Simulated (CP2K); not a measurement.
**One shape, several levels: doublet C2H4O−**

Wanted: a comparison of 4 runs (UHF/3-21G, GFN2-xTB, PM6, GFN1-xTB) of doublet C2H4O−. 

The calculation is run with CP2K 2026.2.

3 further runs of the same task are left out: 3 that didn't finish.

**Experimental background.**

Acetaldehyde has been measured as a gas and as a molecule held in cold ices. Rotational constants have been determined for the doubly deuterated species CHD₂CHO in its ground vibrational state, by millimetre and submillimetre spectroscopy of low-pressure gas at room temperature. For the Out configuration, of $C_1$ symmetry, $A = 45141.6390(39)$, $B = 9176.20044(90)$ and $C = 8187.14615(81)$ MHz; for the higher-energy In configuration, of $C_s$ symmetry, $A = 47940.4115(57)$, $B = 8778.6906(14)$ and $C = 8175.0645(13)$ MHz [1].

In the singly deuterated species CH₂DCHO, the Out configuration lies above the In configuration by $15.55866(4)$ cm$^{-1}$, a value quoted from earlier work [1]. This is purely a difference in zero-point energy: a static calculation gives the two configurations the same energy.

The infrared bands come from ices, so the surroundings may shift them from their gas-phase positions. The C=O stretch lies at $1732.2$ cm$^{-1}$ in CO ice at 15 K [2], and at $1728$ cm$^{-1}$ for acetaldehyde formed in ultraviolet-irradiated CO:CH₄ ice, where a contribution from formaldehyde was assumed to be absent because none was seen on desorption [4]. In CH₃CH¹⁸O, formed in a reactive ice at 10 K, it lies at $1677$ cm$^{-1}$ [3], mainly because of the heavier oxygen.

The band of the symmetric CH₃ deformation mixed with CH wagging is at $1349.4$ cm$^{-1}$ in CO ice at 15 K [2]. In CH₃CH¹⁸O the CH₃ deformation is at $1351$ cm$^{-1}$ and the C–C stretch at $1133$ cm$^{-1}$, both within 1 cm$^{-1}$ of their positions in the main isotopologue [3].

In photoionisation mass spectrometry of the gas formed during CO₂ hydrogenation over activated CuFeO₂, the signal at $m/z = 44$ has an inflection at a photon energy of $10.25$ eV, assigned to acetaldehyde after other species of that mass were excluded [5]. The inflection served to identify the molecule and is not a precise ionisation energy.

Sources

[1] "Millimetre and sub-millimetre spectroscopy of doubly deuterated acetaldehyde (CHD2CHO) and first detection towards IRAS 16293-2422" (2023, arXiv:2301.06315)
[2] "Infrared spectra of complex organic molecules in astronomically relevant ice matrices. I. Acetaldehyde, ethanol, and dimethyl ether" (2017, arXiv:1712.04796)
[3] "Formation of complex molecules in translucent clouds: Acetaldehyde, vinyl alcohol, ketene, and ethanol via nonenergetic processing of C2H2 ice" (2020, arXiv:2002.06971)
[4] "Formation of NH2CHO and CH3CHO upon UV photoprocessing of interstellar ice analogs" (2020, arXiv:2004.01151)
[5] "Ambient-pressure hydrogenation of CO2 into long-chain olefins" (2022, doi:10.1038/s41467-022-29971-5)

The runs below aren't set against these values.

## (1) The system as given

The species is C2H4O− (7 atoms), meant as a doublet with charge -1. SMILES of the parent species: `CC=O`. The shape is that of a PBE0-D4/def2-TZVP optimisation. That shape belongs to the parent species and isn't relaxed for this state.

Bond lengths: C1–C2 1.494 Å, C2–O3 1.200 Å, C1–H4 1.095 Å, C1–H5 1.089 Å, C1–H6 1.095 Å, C2–H7 1.113 Å. Angles: C1–C2–O3 124.8°, C1–C2–H7 115.0°, O3–C2–H7 120.2°, C2–C1–H4 109.4°, C2–C1–H5 110.9°, C2–C1–H6 109.4°, H4–C1–H5 110.2°, H4–C1–H6 106.5°, H5–C1–H6 110.2°.

## (2) A single-point energy at UHF/3-21G (run 1)

File molecule.xyz:

```xyz
7

C     -0.499870     0.318980    -0.256180
C      0.667960    -0.423170     0.307880
O      1.559240    -0.892950    -0.343730
H     -1.426940    -0.181110     0.041630
H     -0.436060     0.378160    -1.341720
H     -0.535360     1.324010     0.176110
H      0.671030    -0.523920     1.416030
```

File molecule.inp:

```
&GLOBAL
   PROJECT_NAME molecule
   RUN_TYPE ENERGY
   PRINT_LEVEL MEDIUM
&END GLOBAL

&FORCE_EVAL
   METHOD QS
   &DFT
      BASIS_SET_FILE_NAME ./3_21g.basis
      POTENTIAL_FILE_NAME POTENTIAL
      CHARGE -1
      MULTIPLICITY 2
      LSD T
      &QS
         METHOD GAPW
         EPS_DEFAULT 1.0E-10
      &END QS
      ! plane-wave cutoff in Ry
      &MGRID
         CUTOFF 280
         REL_CUTOFF 50
         NGRIDS 4
      &END MGRID
      &POISSON
         PERIODIC NONE
         POISSON_SOLVER WAVELET
      &END POISSON
      &SCF
         SCF_GUESS ATOMIC
         EPS_SCF 1.0E-06
         MAX_SCF 30
         &OT
            MINIMIZER DIIS
            PRECONDITIONER FULL_ALL
         &END OT
         &OUTER_SCF
            EPS_SCF 1.0E-06
            MAX_SCF 5
         &END OUTER_SCF
      &END SCF
      ! exchange and correlation
      &XC
         &XC_FUNCTIONAL NONE
         &END XC_FUNCTIONAL
         &HF
            FRACTION 1
            &SCREENING
               EPS_SCHWARZ 1.0E-10
            &END SCREENING
            &MEMORY
               MAX_MEMORY 1050
            &END MEMORY
         &END HF
      &END XC
      ! extra output
      &PRINT
         &MOMENTS
            PERIODIC F
            REFERENCE COM
            MAX_MOMENT 1
         &END MOMENTS
         &MO_CUBES
            NLUMO 1
            NHOMO -1
            WRITE_CUBE F
         &END MO_CUBES
         &LOWDIN ON
         &END LOWDIN
         &HIRSHFELD OFF
         &END HIRSHFELD
      &END PRINT
   &END DFT
   &SUBSYS
      ! vacuum box
      &CELL
         ABC 13 13 13
         PERIODIC NONE
      &END CELL
      &TOPOLOGY
         COORD_FILE_NAME molecule.xyz
         COORD_FILE_FORMAT XYZ
         &CENTER_COORDINATES
         &END CENTER_COORDINATES
      &END TOPOLOGY
      &KIND C
         BASIS_SET 3-21G
         POTENTIAL ALL
         LEBEDEV_GRID 194
         RADIAL_GRID 100
      &END KIND
      &KIND O
         BASIS_SET 3-21G
         POTENTIAL ALL
         LEBEDEV_GRID 194
         RADIAL_GRID 100
      &END KIND
      &KIND H
         BASIS_SET 3-21G
         POTENTIAL ALL
         LEBEDEV_GRID 194
         RADIAL_GRID 100
      &END KIND
   &END SUBSYS
&END FORCE_EVAL
```

Launch:

```bash
$ OMP_NUM_THREADS=1 cp2k.psmp molecule.inp > molecule.out
```

The program printed:

```text
CP2K| version string:                                       CP2K version 2026.2
[...]
 GLOBAL| Method name                                                        CP2K
[...]
 GLOBAL| Run type                                                         ENERGY
[...]
 DFT| Spin unrestricted (spin-polarized) Kohn-Sham calculation               UKS
 DFT| Multiplicity                                                             2
[...]
 DFT| Charge                                                                  -1
[...]
 QS| Method:                                                                GAPW
[...]
 QS| Density cutoff [a.u.]:                                                140.0
[...]
 QS| Relative density cutoff [a.u.]:                                        25.0
[...]
                             - Atoms:                                          7
[...]
                             - Spherical basis functions:                     35
[...]
 Number of electrons:                                                         13
[...]
     1 OT DIIS     0.15E+00    1.7     0.13313103      -147.6627715550 -1.48E+02
[...]
    29 OT DIIS     0.15E+00    1.3     0.00000095      -151.9377247847 -1.04E-09
  *** SCF run converged in    29 steps ***
[...]
  Overlap energy of the core charge distribution:               0.00000552115044
  Self energy of the core charge distribution:               -136.77750930144853
  Core Hamiltonian energy:                                    -17.80905702038698
  Hartree energy:                                              46.26363382532252
  Exchange-correlation energy:                                  0.00000000000000
  Hartree-Fock Exchange energy:                               -20.31907889778116
[...]
 HOMO - LUMO gap [eV] :   15.445147
 ENERGY| Total FORCE_EVAL ( QS ) energy [hartree]           -151.937724784655472
[...]
```

It took 79 s on 1 thread of Arm Neoverse V2, shared host; peak memory 0.91 GiB.

## (3) A single-point energy at GFN2-xTB (run 2)

molecule.xyz is that of step 2.

File molecule.inp:

```
&GLOBAL
  PROJECT_NAME molecule
  RUN_TYPE ENERGY
  PRINT_LEVEL MEDIUM
&END
&FORCE_EVAL
  METHOD QS
  &DFT
    CHARGE -1
    MULTIPLICITY 2
    SPIN_POLARIZED T
    &QS
      METHOD XTB
      EPS_DEFAULT 1.0E-10
      &XTB
        GFN_TYPE TBLITE
        &TBLITE
          METHOD GFN2
        &END
        CHECK_ATOMIC_CHARGES F
      &END
    &END
    # no periodic images
    &POISSON
      PERIODIC NONE
      POISSON_SOLVER ANALYTIC
    &END
    &SCF
      SCF_GUESS ATOMIC
      EPS_SCF 1.0E-07
      MAX_SCF 150
      ADDED_MOS 4
      &DIAGONALIZATION
        ALGORITHM STANDARD
      &END
      &MIXING
        METHOD DIRECT_P_MIXING
        ALPHA 0.4
      &END
      &SMEAR ON
        METHOD FERMI_DIRAC
        ELECTRONIC_TEMPERATURE [K] 300
        FIXED_MAGNETIC_MOMENT 1.0
      &END
    &END
    # extra output
    &PRINT
      &MOMENTS
        PERIODIC F
        REFERENCE COM
        MAX_MOMENT 1
      &END
      &MO ON
        ENERGIES T
        OCCUPATION_NUMBERS T
        NDIGITS 6
        &EACH
          QS_SCF 0
        &END
        ADD_LAST NUMERIC
      &END
      &HIRSHFELD OFF
      &END
    &END
  &END
  &SUBSYS
    # box in angstrom
    &CELL
      ABC 19 18.2 18.8
      PERIODIC NONE
    &END
    &TOPOLOGY
      COORD_FILE_NAME molecule.xyz
      COORD_FILE_FORMAT XYZ
      &CENTER_COORDINATES
      &END
    &END
  &END
&END
```

Launch:

```bash
$ OMP_NUM_THREADS=1 cp2k.psmp molecule.inp > molecule.out
```

The program printed:

```text
CP2K| version string:                                       CP2K version 2026.2
[...]
 GLOBAL| Method name                                                        CP2K
[...]
 GLOBAL| Run type                                                         ENERGY
[...]
                             - Atoms:                                          7
[...]
                             - Spherical basis functions:                     16
[...]
 Number of electrons:                                                         10
[...]
  *** SCF run converged in    15 steps ***
[...]
  Fermi energy:                                                 0.18211070320338
[...]
 TB_DIPOLE| Moment [Debye]         -1.92981048       1.17866269      -0.39742800
 TB_DIPOLE| Derivative [a.u.]       0.00000000       0.00000000       0.00000000
[...]
 ENERGY| Total FORCE_EVAL ( QS ) energy [hartree]            -10.462192496055124
[...]
```

Run time: 0.22 s. Hardware: 1 thread of Arm Neoverse V2, shared host.

Run 3 isn't shown in full; the table further down has it.

## (4) A single-point energy at GFN1-xTB (run 4)

File mol.inp:

```
&GLOBAL
   PROJECT mol
   RUN_TYPE ENERGY
   PRINT_LEVEL MEDIUM
&END GLOBAL

&FORCE_EVAL
   METHOD QUICKSTEP
   &DFT
      CHARGE -1
      MULTIPLICITY 2
      UNRESTRICTED_KOHN_SHAM T
      # Quickstep
      &QS
         METHOD XTB
         EPS_DEFAULT 1.0E-10
         &XTB
            GFN_TYPE TBLITE
            &TBLITE
               METHOD GFN1
            &END TBLITE
            CHECK_ATOMIC_CHARGES F
         &END XTB
      &END QS
      &POISSON
         PERIODIC NONE
         POISSON_SOLVER ANALYTIC
      &END POISSON
      # SCF settings
      &SCF
         SCF_GUESS ATOMIC
         EPS_SCF 1.0E-06
         MAX_SCF 150
         ADDED_MOS 4
         &DIAGONALIZATION
            ALGORITHM STANDARD
         &END DIAGONALIZATION
         &MIXING
            METHOD DIRECT_P_MIXING
            ALPHA 0.4
         &END MIXING
         &SMEAR ON
            METHOD FERMI_DIRAC
            ELECTRONIC_TEMPERATURE [K] 300
            FIXED_MAGNETIC_MOMENT 1.0
         &END SMEAR
      &END SCF
      &PRINT
         &MOMENTS
            PERIODIC F
            REFERENCE COM
            MAX_MOMENT 1
         &END MOMENTS
         &MO ON
            ENERGIES T
            OCCUPATION_NUMBERS T
            NDIGITS 6
            &EACH
               QS_SCF 0
            &END EACH
            ADD_LAST NUMERIC
         &END MO
         &HIRSHFELD OFF
         &END HIRSHFELD
      &END PRINT
   &END DFT
   # atoms, cell and kinds
   &SUBSYS
      &CELL
         ABC 19 18.2 18.8
         PERIODIC NONE
      &END CELL
      &COORD
         C     -0.499870     0.318980    -0.256180
         C      0.667960    -0.423170     0.307880
         O      1.559240    -0.892950    -0.343730
         H     -1.426940    -0.181110     0.041630
         H     -0.436060     0.378160    -1.341720
         H     -0.535360     1.324010     0.176110
         H      0.671030    -0.523920     1.416030
      &END COORD
      &TOPOLOGY
         &CENTER_COORDINATES
         &END CENTER_COORDINATES
      &END TOPOLOGY
   &END SUBSYS
&END FORCE_EVAL
```

Launch:

```bash
$ OMP_NUM_THREADS=1 cp2k.psmp -i mol.inp > mol.out 2>&1
```

The program printed:

```text
CP2K| version string:                                       CP2K version 2026.2
[...]
 GLOBAL| Method name                                                        CP2K
[...]
 GLOBAL| Run type                                                         ENERGY
[...]
                             - Atoms:                                          7
[...]
                             - Spherical basis functions:                     20
[...]
 Number of electrons:                                                         10
[...]
  *** SCF run converged in    15 steps ***
[...]
  Fermi energy:                                                 0.04474537317978
[...]
 TB_DIPOLE| Moment [Debye]         -2.07496245       1.20902364       0.22545135
 TB_DIPOLE| Derivative [a.u.]       0.00000000       0.00000000       0.00000000
[...]
 ENERGY| Total FORCE_EVAL ( QS ) energy [hartree]            -11.187605073832168
[...]
```

Wall time 0.22 s (1 thread of Arm Neoverse V2, shared host).

## (5) Overview of the runs

```
run      level  scheme  SCF convergence threshold  energy (Eh)  HOMO energy (eV)  LUMO energy (eV)  wall time
  1  UHF/3-21G    GAPW                      1e-06  -151.937725              1.88             13.43       79 s
  2   GFN2-xTB       –                      1e-07   -10.462192              1.50              2.22     0.22 s
  3        PM6       –                      1e-07   -21.698013             -0.13              9.48     0.22 s
  4   GFN1-xTB       –                      1e-06   -11.187605              1.00              1.72     0.22 s
```

## (6) Outcome

```
                                 quantity         value
                      run 4: total energy  -11.18761 Eh
run 4: HOMO energy (highest over α and β)       1.00 eV
 run 4: LUMO energy (lowest over α and β)       1.72 eV
                 run 4: dispersion energy  -3.37 kJ/mol
```

**Reading.** In run 1 the HOMO lies above zero, so the outermost electron may be held by the basis alone. Force-field and semi-empirical energies have zeros of their own, so their totals don't compare. All runs together took 79 s, the longest 79 s.
